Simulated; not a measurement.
**PHO (triplet): wB97M-V, B2PLYP over vertical spin and charge gaps, def2-QZVPP**

How well do these functionals follow the top wave-function level for PHO (triplet) over vertical spin and charge gaps?

The runs use an electronic-structure code, Gaussian basis; def2-QZVPP, all electrons in the functionals, frozen cores in the correlation of double hybrids and RPA.

To be run: wB97M-V, B2PLYP, at charge 0, triplet; charge 0, singlet; charge 0, quintet; charge 1, doublet; charge 1, quartet.

2 further runs of the same task are left out: 2 set aside as unsound or not needed.

### Step 1. The geometry

The geometry is a PBE0/def2-TZVP stationary point (not a proven minimum).

3 atoms, charge 0, spin multiplicity 3.

Atoms are counted from 1 here; the program's logs count them from 0.

Bond lengths: O1–P2 1.634 Å, O1–H3 0.963 Å. Angles: P2–O1–H3 114.8°.

No dispersion term is added; wB97M-V holds VV10 nonlocal correlation.

The geometry shown and the zero of energy belong to the point charge 0, triplet. The yardstick, UCCSD(T), and other wave-function levels (R restricted, U unrestricted, valence and pair active spaces) come from earlier runs.

### Step 2. wB97M-V, charge 0, triplet

File in.yaml:

```yaml
crystal:
  periodic: [false, false, false]
  atoms:
    - {symbol: O, position_ang: [0.000000, -0.101812, 1.041721]}
    - {symbol: P, position_ang: [0.000000, 0.028618, -0.587387]}
    - {symbol: H, position_ang: [0.000000, 0.736686, 1.514642]}
basis:
  gaussian: {orbitals: "def2-QZVPP.json"}
magnetization: {spin_polarized: true, initial_magnetization: 2}
hamiltonian: {xc: {name: wB97M-V}}
output: {orbitals: {seedname: orbitals}}
```

Run with:

```sh
> dft run in.yaml --threads 1 --pin off --events-out ev --progress --plain --max-ram 2393MiB
```

Log:

```text
Functional definition: wB97M-V
  name "wB97M-V"
  cite "Mardirossian & Head-Gordon, J. Chem. Phys. 144, 214110 (2016) doi:10.1063/1.4952647"
  cite "Becke, J. Chem. Phys. 107, 8554 (1997) doi:10.1063/1.475007"
  cite "Vydrov & Van Voorhis, J. Chem. Phys. 133, 244103 (2010) doi:10.1063/1.3521275"
  # Of w^i u^j: cxij and so on, Table III.
  parameter omega = 0.3/bohr
  parameter cx = 0.15
  parameter cx01 = 1.007
  parameter cx10 = 0.259
  parameter css00 = 0.443
  parameter css04 = -1.437
  parameter css10 = -4.535
  parameter css20 = -3.390
  parameter css43 = 4.278
  parameter cos00 = 1.000
  parameter cos10 = 1.358
  parameter cos20 = 2.924
  parameter cos21 = -8.812
  parameter cos60 = -1.390
  parameter cos61 = 9.142
  parameter b = 6.0
  parameter c = 0.01
  gx(w, u) = 1 - cx + cx01*u + cx10*w
  gss(w, u) = css00 + css04*u^4 + css10*w + css20*w^2 + css43*w^4*u^3
  gos(w, u) = cos00 + cos10*w + (cos20 + cos21*u)*w^2 + (cos60 + cos61*u)*w^6
  exchange = spin_sum(e_x_unif_sr(omega)*gx(b97_w, b97_u_x)) + cx*exact_x_sr(omega) + exact_x_lr(omega)
  correlation = spin_sum(e_c_pw_mod_same_spin*gss(b97_w, b97_u_same))
      + integral(e_c_pw_mod_opposite_spin*gos(b97_w_opposite, b97_u_opposite)) + vv10(b, c)
586 factors; their error is unknown
128 factors; integrals over basis functions are off by at most 4.1e-5 eV
mean field evaluation 1: about -11348.3804 eV, gradient 2.9e1 eV
mean field evaluation 2: about -11346.6616 eV, gradient 3.7e1 eV
mean field evaluation 4: about -11351.0620 eV, gradient 5.4e-1 eV
mean field evaluation 8: about -11351.0716 eV, gradient 1.3e-1 eV
mean field evaluation 16: about -11351.0717 eV, gradient 1.1e-4 eV
mean field -11351.07171721 eV, -417.1441915746 hartree, gradient 4.0e-5 eV, S^2 2.003185; 0 other end points of the search recorded, 0 dependent functions left out
reference -11351.07174947 eV, -417.1441927601 hartree; 13, 11 occupied and 144, 146 virtual orbitals, 586 factors
Total energy: -11351.07174947 eV, -417.1441927601 hartree
```

Run time: 11 s. Hardware: 1 thread of Arm Neoverse V1, shared host; peak memory 0.32 GiB.

From the report: ⟨S²⟩ of the determinant 2.003 (pure triplet: 2.00).

### Step 3. wB97M-V, charge 0, singlet

Changes to in.yaml since step 2:

```diff
@@ -8,3 +8,3 @@
   gaussian: {orbitals: "def2-QZVPP.json"}
-magnetization: {spin_polarized: true, initial_magnetization: 2}
+magnetization: {spin_polarized: true, initial_magnetization: 0}
 hamiltonian: {xc: {name: wB97M-V}}
```

Launched as before.

Log:

```text
Functional definition: wB97M-V
  name "wB97M-V"
  cite "Mardirossian & Head-Gordon, J. Chem. Phys. 144, 214110 (2016) doi:10.1063/1.4952647"
  cite "Becke, J. Chem. Phys. 107, 8554 (1997) doi:10.1063/1.475007"
  cite "Vydrov & Van Voorhis, J. Chem. Phys. 133, 244103 (2010) doi:10.1063/1.3521275"
  # Of w^i u^j: cxij and so on, Table III.
  parameter omega = 0.3/bohr
  parameter cx = 0.15
  parameter cx01 = 1.007
  parameter cx10 = 0.259
  parameter css00 = 0.443
  parameter css04 = -1.437
  parameter css10 = -4.535
  parameter css20 = -3.390
  parameter css43 = 4.278
  parameter cos00 = 1.000
  parameter cos10 = 1.358
  parameter cos20 = 2.924
  parameter cos21 = -8.812
  parameter cos60 = -1.390
  parameter cos61 = 9.142
  parameter b = 6.0
  parameter c = 0.01
  gx(w, u) = 1 - cx + cx01*u + cx10*w
  gss(w, u) = css00 + css04*u^4 + css10*w + css20*w^2 + css43*w^4*u^3
  gos(w, u) = cos00 + cos10*w + (cos20 + cos21*u)*w^2 + (cos60 + cos61*u)*w^6
  exchange = spin_sum(e_x_unif_sr(omega)*gx(b97_w, b97_u_x)) + cx*exact_x_sr(omega) + exact_x_lr(omega)
  correlation = spin_sum(e_c_pw_mod_same_spin*gss(b97_w, b97_u_same))
      + integral(e_c_pw_mod_opposite_spin*gos(b97_w_opposite, b97_u_opposite)) + vv10(b, c)
586 factors; their error is unknown
128 factors; integrals over basis functions are off by at most 4.1e-5 eV
mean field evaluation 1: about -11347.7973 eV, gradient 2.9e1 eV
mean field evaluation 2: about -11345.5633 eV, gradient 3.9e1 eV
mean field evaluation 4: about -11350.4371 eV, gradient 5.1e-1 eV
mean field evaluation 8: about -11350.4448 eV, gradient 1.2e-1 eV
mean field evaluation 16: about -11350.4448 eV, gradient 4.3e-5 eV
mean field evaluation 32: about -11347.7973 eV, gradient 2.9e1 eV
mean field -11350.77696072 eV, -417.1333594735 hartree, gradient 3.1e-6 eV, S^2 0.909756; 6 other end points of the search recorded, 0 dependent functions left out
reference -11350.77699339 eV, -417.1333606742 hartree; 12, 12 occupied and 145, 145 virtual orbitals, 586 factors
Total energy: -11350.77699339 eV, -417.1333606742 hartree
```

Wall time 50 s (1 thread of Arm Neoverse V1, shared host); peak memory 0.43 GiB.

From the report: ⟨S²⟩ of the determinant 0.910 (pure singlet: 0.00). The determinant is far from a pure spin state, so its energy mixes those of several spin states (harmless only where they are near-degenerate, as at dissociation).

From charge 0, triplet: +0.295 eV.

### Step 4. wB97M-V, charge 0, quintet

Changes to in.yaml since step 3:

```diff
@@ -8,3 +8,3 @@
   gaussian: {orbitals: "def2-QZVPP.json"}
-magnetization: {spin_polarized: true, initial_magnetization: 0}
+magnetization: {spin_polarized: true, initial_magnetization: 4}
 hamiltonian: {xc: {name: wB97M-V}}
```

The command is unchanged.

Log:

```text
Functional definition: wB97M-V
  name "wB97M-V"
  cite "Mardirossian & Head-Gordon, J. Chem. Phys. 144, 214110 (2016) doi:10.1063/1.4952647"
  cite "Becke, J. Chem. Phys. 107, 8554 (1997) doi:10.1063/1.475007"
  cite "Vydrov & Van Voorhis, J. Chem. Phys. 133, 244103 (2010) doi:10.1063/1.3521275"
  # Of w^i u^j: cxij and so on, Table III.
  parameter omega = 0.3/bohr
  parameter cx = 0.15
  parameter cx01 = 1.007
  parameter cx10 = 0.259
  parameter css00 = 0.443
  parameter css04 = -1.437
  parameter css10 = -4.535
  parameter css20 = -3.390
  parameter css43 = 4.278
  parameter cos00 = 1.000
  parameter cos10 = 1.358
  parameter cos20 = 2.924
  parameter cos21 = -8.812
  parameter cos60 = -1.390
  parameter cos61 = 9.142
  parameter b = 6.0
  parameter c = 0.01
  gx(w, u) = 1 - cx + cx01*u + cx10*w
  gss(w, u) = css00 + css04*u^4 + css10*w + css20*w^2 + css43*w^4*u^3
  gos(w, u) = cos00 + cos10*w + (cos20 + cos21*u)*w^2 + (cos60 + cos61*u)*w^6
  exchange = spin_sum(e_x_unif_sr(omega)*gx(b97_w, b97_u_x)) + cx*exact_x_sr(omega) + exact_x_lr(omega)
  correlation = spin_sum(e_c_pw_mod_same_spin*gss(b97_w, b97_u_same))
      + integral(e_c_pw_mod_opposite_spin*gos(b97_w_opposite, b97_u_opposite)) + vv10(b, c)
586 factors; their error is unknown
128 factors; integrals over basis functions are off by at most 4.1e-5 eV
mean field evaluation 1: about -11341.7916 eV, gradient 2.2e1 eV
mean field evaluation 2: about -11340.9115 eV, gradient 2.8e1 eV
mean field evaluation 4: about -11343.6488 eV, gradient 9.1e-1 eV
mean field evaluation 8: about -11343.6899 eV, gradient 1.6e-1 eV
mean field evaluation 16: about -11343.6991 eV, gradient 2.3e-3 eV
mean field -11343.69910718 eV, -416.8732531533 hartree, gradient 5.1e-5 eV, S^2 6.003909; 1 other end points of the search recorded, 0 dependent functions left out
reference -11343.69913976 eV, -416.8732543507 hartree; 14, 10 occupied and 143, 147 virtual orbitals, 586 factors
Total energy: -11343.69913976 eV, -416.8732543507 hartree
```

Wall time 17 s (1 thread of Arm Neoverse V1, shared host); peak memory 0.32 GiB.

From the report: ⟨S²⟩ of the determinant 6.004 (pure quintet: 6.00).

From charge 0, triplet: +7.373 eV.

### Step 5. wB97M-V, charge 1, doublet

Changes to in.yaml since step 4:

```diff
@@ -8,3 +8,4 @@
   gaussian: {orbitals: "def2-QZVPP.json"}
-magnetization: {spin_polarized: true, initial_magnetization: 4}
+total_charge: 1
+magnetization: {spin_polarized: true, initial_magnetization: 1}
 hamiltonian: {xc: {name: wB97M-V}}
```

Same command.

Log:

```text
Functional definition: wB97M-V
  name "wB97M-V"
  cite "Mardirossian & Head-Gordon, J. Chem. Phys. 144, 214110 (2016) doi:10.1063/1.4952647"
  cite "Becke, J. Chem. Phys. 107, 8554 (1997) doi:10.1063/1.475007"
  cite "Vydrov & Van Voorhis, J. Chem. Phys. 133, 244103 (2010) doi:10.1063/1.3521275"
  # Of w^i u^j: cxij and so on, Table III.
  parameter omega = 0.3/bohr
  parameter cx = 0.15
  parameter cx01 = 1.007
  parameter cx10 = 0.259
  parameter css00 = 0.443
  parameter css04 = -1.437
  parameter css10 = -4.535
  parameter css20 = -3.390
  parameter css43 = 4.278
  parameter cos00 = 1.000
  parameter cos10 = 1.358
  parameter cos20 = 2.924
  parameter cos21 = -8.812
  parameter cos60 = -1.390
  parameter cos61 = 9.142
  parameter b = 6.0
  parameter c = 0.01
  gx(w, u) = 1 - cx + cx01*u + cx10*w
  gss(w, u) = css00 + css04*u^4 + css10*w + css20*w^2 + css43*w^4*u^3
  gos(w, u) = cos00 + cos10*w + (cos20 + cos21*u)*w^2 + (cos60 + cos61*u)*w^6
  exchange = spin_sum(e_x_unif_sr(omega)*gx(b97_w, b97_u_x)) + cx*exact_x_sr(omega) + exact_x_lr(omega)
  correlation = spin_sum(e_c_pw_mod_same_spin*gss(b97_w, b97_u_same))
      + integral(e_c_pw_mod_opposite_spin*gos(b97_w_opposite, b97_u_opposite)) + vv10(b, c)
586 factors; their error is unknown
128 factors; integrals over basis functions are off by at most 4.1e-5 eV
mean field evaluation 1: about -11328.7102 eV, gradient 6.5e1 eV
mean field evaluation 2: about -11281.6011 eV, gradient 1.2e2 eV
mean field evaluation 4: about -11342.5290 eV, gradient 2.2e0 eV
mean field evaluation 8: about -11342.5558 eV, gradient 1.4e-1 eV
mean field evaluation 16: about -11342.5561 eV, gradient 2.3e-4 eV
mean field -11342.55610981 eV, -416.8312487749 hartree, gradient 2.5e-6 eV, S^2 0.753190; 1 other end points of the search recorded, 0 dependent functions left out
reference -11342.55614396 eV, -416.8312500299 hartree; 12, 11 occupied and 145, 146 virtual orbitals, 586 factors
Total energy: -11342.55614396 eV, -416.8312500299 hartree
```

It took 26 s on 1 thread of Arm Neoverse V1, shared host; peak memory 0.4 GiB.

From the report: ⟨S²⟩ of the determinant 0.753 (pure doublet: 0.75).

From charge 0, triplet: +8.516 eV.

### Step 6. wB97M-V, charge 1, quartet

Changes to in.yaml since step 5:

```diff
@@ -9,3 +9,3 @@
 total_charge: 1
-magnetization: {spin_polarized: true, initial_magnetization: 1}
+magnetization: {spin_polarized: true, initial_magnetization: 3}
 hamiltonian: {xc: {name: wB97M-V}}
```

The command is unchanged.

Log:

```text
Functional definition: wB97M-V
  name "wB97M-V"
  cite "Mardirossian & Head-Gordon, J. Chem. Phys. 144, 214110 (2016) doi:10.1063/1.4952647"
  cite "Becke, J. Chem. Phys. 107, 8554 (1997) doi:10.1063/1.475007"
  cite "Vydrov & Van Voorhis, J. Chem. Phys. 133, 244103 (2010) doi:10.1063/1.3521275"
  # Of w^i u^j: cxij and so on, Table III.
  parameter omega = 0.3/bohr
  parameter cx = 0.15
  parameter cx01 = 1.007
  parameter cx10 = 0.259
  parameter css00 = 0.443
  parameter css04 = -1.437
  parameter css10 = -4.535
  parameter css20 = -3.390
  parameter css43 = 4.278
  parameter cos00 = 1.000
  parameter cos10 = 1.358
  parameter cos20 = 2.924
  parameter cos21 = -8.812
  parameter cos60 = -1.390
  parameter cos61 = 9.142
  parameter b = 6.0
  parameter c = 0.01
  gx(w, u) = 1 - cx + cx01*u + cx10*w
  gss(w, u) = css00 + css04*u^4 + css10*w + css20*w^2 + css43*w^4*u^3
  gos(w, u) = cos00 + cos10*w + (cos20 + cos21*u)*w^2 + (cos60 + cos61*u)*w^6
  exchange = spin_sum(e_x_unif_sr(omega)*gx(b97_w, b97_u_x)) + cx*exact_x_sr(omega) + exact_x_lr(omega)
  correlation = spin_sum(e_c_pw_mod_same_spin*gss(b97_w, b97_u_same))
      + integral(e_c_pw_mod_opposite_spin*gos(b97_w_opposite, b97_u_opposite)) + vv10(b, c)
586 factors; their error is unknown
128 factors; integrals over basis functions are off by at most 4.1e-5 eV
mean field evaluation 1: about -11325.9888 eV, gradient 6.1e1 eV
mean field evaluation 2: about -11300.3656 eV, gradient 9.7e1 eV
mean field evaluation 4: about -11338.1593 eV, gradient 2.5e0 eV
mean field evaluation 8: about -11338.2055 eV, gradient 1.3e-1 eV
mean field evaluation 16: about -11338.2128 eV, gradient 2.6e-3 eV
mean field evaluation 32: about -11338.2128 eV, gradient 1.4e-5 eV
mean field -11338.21280808 eV, -416.6716353801 hartree, gradient 1.4e-5 eV, S^2 3.756723; 1 other end points of the search recorded, 0 dependent functions left out
reference -11338.21284143 eV, -416.6716366058 hartree; 13, 10 occupied and 144, 147 virtual orbitals, 586 factors
Total energy: -11338.21284143 eV, -416.6716366058 hartree
```

Wall time 26 s (1 thread of Arm Neoverse V1, shared host); peak memory 0.4 GiB.

From the report: ⟨S²⟩ of the determinant 3.757 (pure quartet: 3.75).

From charge 0, triplet: +12.859 eV.

(Continued in part 2 of 2.)
